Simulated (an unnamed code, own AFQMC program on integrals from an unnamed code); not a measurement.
# CH3S (doublet): quantum Monte Carlo beside coupled cluster as a free ligand, def2-SVP

Aim: compute CH3S (doublet) with auxiliary-field quantum Monte Carlo on the same integrals as coupled cluster, and set the energies side by side.

Method: def2-SVP, frozen cores; program: unnamed code, Gaussian basis, and an in-house AFQMC program on its integrals; all values are calculated.

The runs, in order: PBE (unrestricted); CCSD(T) on UHF; r2SCAN (unrestricted); CCSDT(Q) on UHF; PBE0 (unrestricted); B3LYP (unrestricted); wB97M-V (unrestricted); B2PLYP (unrestricted); Phaseless AFQMC, CISD trial on UHF; Phaseless AFQMC, single-determinant trial on UHF; Free-projection AFQMC, CISD trial on UHF.

## Step 1: The geometry

The geometry is a PBE0/def2-SVP stationary point (not a proven minimum).

5 atoms, charge 0, spin multiplicity 2.

Atoms are counted from 1 here; the program's logs count them from 0.

Bond lengths: C1–S2 1.788 Å, C1–H3 1.105 Å, C1–H4 1.100 Å, C1–H5 1.100 Å. Angles: S2–C1–H3 106.6°, S2–C1–H4 112.3°, S2–C1–H5 112.2°, H3–C1–H4 107.4°, H3–C1–H5 107.4°, H4–C1–H5 110.5°.

## Step 2: PBE (unrestricted)

Input file in.yaml:

```yaml
crystal:
  periodic: [false, false, false]
  atoms:
    - {symbol: C, position_ang: [0.431754, 1.344156, 0.690680]}
    - {symbol: S, position_ang: [1.137654, 0.472349, -0.701807]}
    - {symbol: H, position_ang: [-0.620095, 1.558678, 0.428994]}
    - {symbol: H, position_ang: [0.928549, 2.308418, 0.875864]}
    - {symbol: H, position_ang: [0.425338, 0.732398, 1.605269]}
basis:
  gaussian: {orbitals: def2-SVP}
magnetization: {spin_polarized: true, initial_magnetization: 1}
hamiltonian: {xc: {name: PBE}}
output: {orbitals: {seedname: orbitals}}
```

The run is started by

```console
dft run in.yaml --threads 1 --pin off --events-out ev --progress --plain --max-ram 5120MiB --backend cpu
```

Output:

```text
Functional definition: PBE
  name "PBE"
  cite "Perdew, Burke & Ernzerhof, Phys. Rev. Lett. 77, 3865 (1996) doi:10.1103/PhysRevLett.77.3865"
  parent pbe
  parameter kappa = 0.804
  parameter beta = 0.06672455060314922
  exchange = pbe_x(kappa = kappa, mu = beta*pi^2/3)
  correlation = pbe_c(beta = beta)
537 factors; their error is unknown
mean field evaluation 1: about -11904.6378 eV, gradient 3.1e1 eV
mean field evaluation 2: about -11893.9578 eV, gradient 5.0e1 eV
mean field evaluation 4: about -11909.5455 eV, gradient 1.7e0 eV
mean field evaluation 8: about -11909.5336 eV, gradient 2.0e-2 eV
mean field evaluation 16: about -11909.5336 eV, gradient 1.4e-4 eV
mean field evaluation 32: about -11909.5079 eV, gradient 9.2e-2 eV
mean field -11909.53362300 eV, -437.6672880734 hartree, gradient 6.6e-6 eV, S^2 0.752263; 3 other end points of the search recorded, 0 dependent functions left out
reference -11909.53364515 eV, -437.6672888876 hartree; 13, 12 occupied and 34, 35 virtual orbitals, 537 factors
Total energy: -11909.53364515 eV, -437.6672888876 hartree
```

Run time: 4.2 s. Hardware: 1 thread of AMD EPYC 7R13 (Zen 3), shared host; peak memory 1.8 GiB.

From the report: ⟨S²⟩ of the determinant 0.752 (pure doublet: 0.75).

## Step 3: CCSD(T) on UHF

in.yaml: that of step 2 with these lines changed.

```diff
@@ -11,3 +11,2 @@
 magnetization: {spin_polarized: true, initial_magnetization: 1}
-hamiltonian: {xc: {name: PBE}}
-output: {orbitals: {seedname: orbitals}}
+correlation: {method: ccsd_t, electrons: outside_noble_gas, hamiltonian_folder: ham}
```

The run is started by

```console
dft run in.yaml --threads 1 --pin off --events-out ev --progress --plain --max-ram 15360MiB --backend cuda --devices 0, --max-vram 18GiB
```

Output (excerpt; [...] marks lines left out):

```text
Functional definition: HF
  name "HF"
  cite "Fock, Z. Phys. 61, 126 (1930) doi:10.1007/BF01340294"
  parent pbe
[...]
462 factors; integrals over basis functions are off by at most 1.2e-3 eV
[...]
mean field -11890.36291395 eV, -436.9627775103 hartree, gradient 1.8e-6 eV, S^2 0.759034; 5 other end points of the search recorded, 0 dependent functions left out
determinant -11890.36291395 eV, -436.9627775103 hartree, with singles and doubles -11898.14514133 eV, -437.2487690916 hartree
determinant -11890.31023493 eV, -436.9608415919 hartree, with singles and doubles -11898.08974824 eV, -437.2467334329 hartree
determinant -11890.36291395 eV, -436.9627775103 hartree, with singles and doubles -11898.14498182 eV, -437.2487632295 hartree
determinant -11890.31023493 eV, -436.9608415919 hartree, with singles and doubles -11898.08959837 eV, -437.2467279252 hartree
6 core orbitals not correlated: weight in the atoms' cores, before any rotation towards them, 1.000 or more for the frozen orbitals, at most 0.000 for the correlated occupied ones
reference -11890.36291395 eV, -436.9627775103 hartree; 7, 6 occupied and 34, 35 virtual orbitals, 462 factors
second order -6.86707701 eV of doubles, -0.00000000 eV of singles
cycle   1  -7.78207020 eV  change   -2.3e-6 eV  update   1.1e-6
perturbative correction -0.19429544 eV, -0.0071402258 hartree
Total energy: -11898.33927959 eV, -437.2559035410 hartree
```

It took 4.6 s on 1 × NVIDIA H100 80GB HBM3 with 1 thread of AMD EPYC 7R13 (Zen 3), shared host; peak host memory 1.8 GiB.

From the report: ⟨S²⟩ of the determinant 0.759 (pure doublet: 0.75); correlation -7.9764 eV; T1 0.010; largest double amplitude 0.06.

This run also writes the integrals to the folder ham.

## Step 4: r2SCAN (unrestricted)

in.yaml: that of step 3 with these lines changed.

```diff
@@ -11,2 +11,2 @@
 magnetization: {spin_polarized: true, initial_magnetization: 1}
-correlation: {method: ccsd_t, electrons: outside_noble_gas, hamiltonian_folder: ham}
+hamiltonian: {xc: {name: r2SCAN}}
```

The run is started by

```console
dft run in.yaml --threads 1 --pin off --events-out ev --progress --plain --max-ram 5120MiB --backend cpu
```

Output (excerpt; [...] marks lines left out):

```text
Functional definition: r2SCAN
  name "r2SCAN"
  cite "Furness, Kaplan, Ning, Perdew & Sun, J. Phys. Chem. Lett. 11, 8208 (2020) doi:10.1021/acs.jpclett.0c02405"
  cite "Furness, Kaplan, Ning, Perdew & Sun, J. Phys. Chem. Lett. 11, 9248 (2020) doi:10.1021/acs.jpclett.0c03077"
  parent r2scan
[...]
537 factors; their error is unknown
[...]
mean field -11914.40747597 eV, -437.8463988663 hartree, gradient 5.7e-6 eV, S^2 0.754571; 3 other end points of the search recorded, 0 dependent functions left out
reference -11914.40748269 eV, -437.8463991133 hartree; 13, 12 occupied and 34, 35 virtual orbitals, 537 factors
Total energy: -11914.40748269 eV, -437.8463991133 hartree
```

Run time: 8 s. Hardware: 1 thread of AMD EPYC 7R13 (Zen 3), shared host; peak memory 1.8 GiB.

From the report: ⟨S²⟩ of the determinant 0.755 (pure doublet: 0.75).

## Step 5: CCSDT(Q) on UHF

in.yaml: that of step 4 with these lines changed.

```diff
@@ -11,2 +11,2 @@
 magnetization: {spin_polarized: true, initial_magnetization: 1}
-hamiltonian: {xc: {name: r2SCAN}}
+correlation: {method: ccsdt_q, electrons: outside_noble_gas}
```

The run is started by

```console
dft run in.yaml --threads 1 --pin off --events-out ev --progress --plain --max-ram 15360MiB --backend cuda --devices 0, --max-vram 18GiB
```

Output (excerpt; [...] marks lines left out):

```text
Functional definition: HF
  name "HF"
  cite "Fock, Z. Phys. 61, 126 (1930) doi:10.1007/BF01340294"
  parent pbe
[...]
844 factors; integrals over basis functions are off by at most 1.9e-7 eV
[...]
mean field -11890.36296114 eV, -436.9627792444 hartree, gradient 1.9e-6 eV, S^2 0.759034; 5 other end points of the search recorded, 0 dependent functions left out
determinant -11890.36296114 eV, -436.9627792444 hartree, with singles and doubles -11898.14519368 eV, -437.2487710152 hartree
determinant -11890.31028206 eV, -436.9608433239 hartree, with singles and doubles -11898.08980023 eV, -437.2467353436 hartree
determinant -11890.36296114 eV, -436.9627792444 hartree, with singles and doubles -11898.14503402 eV, -437.2487651478 hartree
determinant -11890.31028206 eV, -436.9608433239 hartree, with singles and doubles -11898.08965047 eV, -437.2467298401 hartree
6 core orbitals not correlated: weight in the atoms' cores, before any rotation towards them, 1.000 or more for the frozen orbitals, at most 0.000 for the correlated occupied ones
reference -11890.36296114 eV, -436.9627792444 hartree; 7, 6 occupied and 34, 35 virtual orbitals, 844 factors
second order -6.86710289 eV of doubles, -0.00000000 eV of singles
cycle   1  -7.51857006 eV  change   -6.5e-1 eV  update   6.8e-2
[...]
cycle  14  -7.99581720 eV  change   -3.2e-7 eV  update   9.4e-7
perturbative correction -0.01023516 eV, -0.0003761352 hartree
Total energy: -11898.36901350 eV, -437.2569962419 hartree
```

It took 8 s on 1 × NVIDIA H100 80GB HBM3 with 1 thread of AMD EPYC 7R13 (Zen 3), shared host; peak host memory 1.8 GiB.

From the report: ⟨S²⟩ of the determinant 0.759 (pure doublet: 0.75); correlation -8.0061 eV; T1 0.010; largest double amplitude 0.06.

## Step 6: PBE0 (unrestricted)

in.yaml: that of step 5 with these lines changed.

```diff
@@ -11,2 +11,3 @@
 magnetization: {spin_polarized: true, initial_magnetization: 1}
-correlation: {method: ccsdt_q, electrons: outside_noble_gas}
+hamiltonian: {xc: {name: PBE0}}
+output: {orbitals: {seedname: orbitals}}
```

The run is started by

```console
dft run in.yaml --threads 1 --pin off --events-out ev --progress --plain --max-ram 5120MiB --backend cpu
```

Output (excerpt; [...] marks lines left out):

```text
Functional definition: PBE0
  name "PBE0"
  cite "Adamo & Barone, J. Chem. Phys. 110, 6158 (1999) doi:10.1063/1.478522"
  cite "Perdew, Burke & Ernzerhof, Phys. Rev. Lett. 77, 3865 (1996) doi:10.1103/PhysRevLett.77.3865"
  parent pbe
[...]
462 factors; integrals over basis functions are off by at most 1.2e-3 eV
[...]
mean field -11910.72861850 eV, -437.7112033482 hartree, gradient 4.2e-6 eV, S^2 0.753360; 2 other end points of the search recorded, 0 dependent functions left out
reference -11910.72863541 eV, -437.7112039693 hartree; 13, 12 occupied and 34, 35 virtual orbitals, 462 factors
Total energy: -11910.72863541 eV, -437.7112039693 hartree
```

Wall time 2.9 s (1 thread of AMD EPYC 7R13 (Zen 3), shared host); peak memory 1.8 GiB.

From the report: ⟨S²⟩ of the determinant 0.753 (pure doublet: 0.75).

## Step 7: B3LYP (unrestricted)

in.yaml: that of step 6 with these lines changed.

```diff
@@ -11,3 +11,2 @@
 magnetization: {spin_polarized: true, initial_magnetization: 1}
-hamiltonian: {xc: {name: PBE0}}
-output: {orbitals: {seedname: orbitals}}
+hamiltonian: {xc: {name: B3LYP}}
```

Launched as before.

Output (excerpt; [...] marks lines left out):

```text
Functional definition: B3LYP
  name "B3LYP"
  cite "Stephens, Devlin, Chabalowski & Frisch, J. Phys. Chem. 98, 11623 (1994) doi:10.1021/j100096a001"
  cite "Becke, Phys. Rev. A 38, 3098 (1988) doi:10.1103/PhysRevA.38.3098"
  cite "Lee, Yang & Parr, Phys. Rev. B 37, 785 (1988) doi:10.1103/PhysRevB.37.785"
  cite "Vosko, Wilk & Nusair, Can. J. Phys. 58, 1200 (1980) doi:10.1139/p80-159"
[...]
462 factors; integrals over basis functions are off by at most 1.2e-3 eV
[...]
mean field -11916.40686845 eV, -437.9198751848 hartree, gradient 8.2e-6 eV, S^2 0.752612; 2 other end points of the search recorded, 0 dependent functions left out
reference -11916.40703259 eV, -437.9198812169 hartree; 13, 12 occupied and 34, 35 virtual orbitals, 462 factors
Total energy: -11916.40703259 eV, -437.9198812169 hartree
```

Wall time 2.2 s (1 thread of AMD EPYC 7R13 (Zen 3), shared host); peak memory 1.8 GiB.

From the report: ⟨S²⟩ of the determinant 0.753 (pure doublet: 0.75).

## Step 8: wB97M-V (unrestricted)

in.yaml: that of step 7 with these lines changed.

```diff
@@ -11,2 +11,3 @@
 magnetization: {spin_polarized: true, initial_magnetization: 1}
-hamiltonian: {xc: {name: B3LYP}}
+hamiltonian: {xc: {name: wB97M-V}}
+output: {orbitals: {seedname: orbitals}}
```

Launched as before.

Output (excerpt; [...] marks lines left out):

```text
Functional definition: wB97M-V
  name "wB97M-V"
  cite "Mardirossian & Head-Gordon, J. Chem. Phys. 144, 214110 (2016) doi:10.1063/1.4952647"
  cite "Becke, J. Chem. Phys. 107, 8554 (1997) doi:10.1063/1.475007"
  cite "Vydrov & Van Voorhis, J. Chem. Phys. 133, 244103 (2010) doi:10.1063/1.3521275"
  # Of w^i u^j: cxij and so on, Table III.
[...]
  gx(w, u) = 1 - cx + cx01*u + cx10*w
  gss(w, u) = css00 + css04*u^4 + css10*w + css20*w^2 + css43*w^4*u^3
  gos(w, u) = cos00 + cos10*w + (cos20 + cos21*u)*w^2 + (cos60 + cos61*u)*w^6
[...]
      + integral(e_c_pw_mod_opposite_spin*gos(b97_w_opposite, b97_u_opposite)) + vv10(b, c)
462 factors; integrals over basis functions are off by at most 1.2e-3 eV
141 factors; integrals over basis functions are off by at most 9.5e-6 eV
[...]
mean field -11914.41669902 eV, -437.8467378072 hartree, gradient 2.0e-6 eV, S^2 0.751678; 2 other end points of the search recorded, 0 dependent functions left out
reference -11914.41672557 eV, -437.8467387830 hartree; 13, 12 occupied and 34, 35 virtual orbitals, 462 factors
Total energy: -11914.41672557 eV, -437.8467387830 hartree
```

It took 9 s on 1 thread of AMD EPYC 7R13 (Zen 3), shared host; peak memory 1.8 GiB.

From the report: ⟨S²⟩ of the determinant 0.752 (pure doublet: 0.75).

[end of part 1 of 2]
